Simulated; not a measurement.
# TiO2: inputs that go wrong

2 inputs were typed for TiO2. Each is run as it stands; the log then has to tell whether the result can be used.

Computed with an electronic-structure code, Gaussian basis. Level: the settings change from run to run.

## (1) The relaxed structure

An earlier PBE-D4 in a triple-zeta def2 set relaxation fixed the geometry.

3 atoms, charge 0, spin multiplicity 1.

Atoms are counted from 1 here; the program's logs count them from 0.

Bond lengths: Ti1–O2 1.650 Å, Ti1–O3 1.650 Å. Angles: O2–Ti1–O3 110.5°.

Coordinates:

```csv
atom,x (Å),y (Å),z (Å)
Ti1,0.0048,-0.0060,-0.6271
O2,1.3534,-0.0197,0.3241
O3,-1.3581,0.0257,0.3030
```

## (2) Attempt 1

The input, in.yaml:

```yaml
crystal:
  periodic: [false, false, false]
  atoms:
    - {symbol: Ti, position_ang: [0.004784, -0.005990, -0.627137]}
    - {symbol: O, position_ang: [1.353362, -0.019732, 0.324117]}
    - {symbol: O, position_ang: [-1.358135, 0.025712, 0.303020]}
basis:
  gaussian: {orbitals: def2-SVP}
total_charge: 4
hamiltonian: {xc: {name: HSE06}, dispersion: d3bjatm, pseudopotentials: {relativity: none}}
output: {forces: true}
```

Launch:

```console
dft run in.yaml --threads 4 --pin off --events-out ev --progress --plain --max-ram 3916MiB
```

The log of the run, cut to the lines that bear on the results:

```text
Functional definition: HSE06
  name "HSE06"
  cite "Heyd, Scuseria & Ernzerhof, J. Chem. Phys. 118, 8207 (2003) doi:10.1063/1.1564060"
  cite "Krukau, Vydrov, Izmaylov & Scuseria, J. Chem. Phys. 125, 224106 (2006) doi:10.1063/1.2404663"
  cite "Heyd & Scuseria, J. Chem. Phys. 120, 7274 (2004) doi:10.1063/1.1668634"
  cite "Ernzerhof & Perdew, J. Chem. Phys. 109, 3313 (1998) doi:10.1063/1.476928"
  cite "Perdew, Burke & Ernzerhof, Phys. Rev. Lett. 77, 3865 (1996) doi:10.1103/PhysRevLett.77.3865"
  parent pbe
[...]
  # The whole range is PBE's own exchange, as in plane waves. The composition of these papers is wPBEh.
[...]
606 factors; integrals over basis functions are off by at most 7.9e-4 eV
53 factors; integrals over basis functions are off by at most 3.0e-6 eV
[...]
mean field -27093.94949400 eV, -995.6842789660 hartree, gradient 4.9e-6 eV, S^2 0.000000; 7 other end points of the search recorded, 0 dependent functions left out
[...]
reference -27093.94951919 eV, -995.6842798917 hartree; 17, 17 occupied and 42, 42 virtual orbitals, 606 factors
Total energy: -27093.97617615 eV, -995.6852595167 hartree
Atom 0 at     0.004784    -0.005990    -0.627137 Å, force     0.081189    -0.101700   -10.653571 eV/Å
Atom 1 at     1.353362    -0.019732     0.324117 Å, force     8.982051    -0.100367     5.396989 eV/Å
Atom 2 at    -1.358135     0.025712     0.303020 Å, force    -9.063240     0.202067     5.256582 eV/Å
Dipole moment:     0.002386     0.027804    -0.246771 e Å
```

Wall time 3.5 s (4 threads of Arm Neoverse V2, shared host).

Diagnosis: The run converged, but a converged run isn't a right one. The charge is far from anything that the molecule holds. It asks for charge +4; the species has 0. Its energy belongs to another ion. Cure: type the charge that the molecule really has.

## (3) Attempt 2

The input, in.yaml:

```yaml
crystal:
  periodic: [false, false, false]
  atoms:
    - {symbol: Ti, position_ang: [-0.012382, 0.153695, -0.504443]}
    - {symbol: O, position_ang: [1.405446, -0.045834, 0.243056]}
    - {symbol: O, position_ang: [-1.335796, -0.006299, 0.393590]}
basis:
  gaussian: {orbitals: ANO-RCC-VTZP}
hamiltonian: {xc: {name: HF}}
correlation: {method: mp2, frozen_orbitals: {Ti: 9}}
scf: {omitted_lower_state_checks: [starts]}
output: {forces: true}
```

The command is unchanged.

The log of the run:

```text
Functional definition: HF
  name "HF"
  cite "Fock, Z. Phys. 61, 126 (1930) doi:10.1007/BF01340294"
  parent pbe
  exchange = exact_x
  correlation = 0
these checks for a lower state are left out or cut short: starts
Error: "frozen_orbitals" has no count for O
```

Run time: 0.1 s. Hardware: 4 threads of Arm Neoverse V2, shared host.

Diagnosis: Refused before any calculation. Frozen orbitals are typed for one element alone, and the program wants a count for each. Its coordinates are also moved off the relaxed structure. Cure: leave frozen_orbitals out, or give every element a count that its core really has.

## (4) How the tries ended

```csv
attempt,level,ended,cause,time
1,HSE06/def2-SVP,converged,the charge is far from anything that the molecule holds,3.5 s
2,MP2/ANO-RCC-VTZP,refused,"frozen orbitals are typed for one element alone, and the program wants a count for each",0.1 s
```

1 converged, 1 refused. A refusal costs next to no computing time. The dangerous case is the input that converges on a wrong geometry, charge, spin, basis or grid: often only a look at the input shows it.
